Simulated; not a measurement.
Chalcopyrite CuGaS2 was calculated with RPBE (plane waves, PAW).

Settings: plane-wave cutoff 520 eV, 10×10×10 k mesh, Fermi–Dirac smearing 0.01 eV, no spin polarisation, scalar-relativistic PAW data made under PBE.

Cell (measured lattice):

```
CuGaS2
1.0
   -2.67560     2.67560     5.23900
    2.67560    -2.67560     5.23900
    2.67560     2.67560    -5.23900
Ga Cu S
2 2 4
Direct
  0.50000   0.50000   0.00000
  0.25000   0.75000   0.50000
  0.00000   0.00000   0.00000
  0.75000   0.25000   0.50000
  0.87500   0.87867   0.50367
  0.12133   0.62500   0.99633
  0.37500   0.37133   0.49633
  0.62867   0.12500   0.00367
```

**Question.** What does this level give for the band gap?

**Answer.** 
- band gap = 0.82 eV (direct)

Measured, for comparison: band gap 2.5 eV (temperature not stated, no zero-point or thermal correction, direct or pseudo-direct at Γ; as tabulated in Ghosh et al. (2024), arXiv:2401.16805).

Note: cell and atoms aren't relaxed at this level (largest force component 0.12 eV/Å, pressure 4.3 GPa).

Spin–orbit coupling is not included.

The computed numbers hold no vibrational or temperature effects.

Cost on a shared machine: about 80 core-seconds (a rough figure).

The program is a quantum-chemistry and plane-wave code.
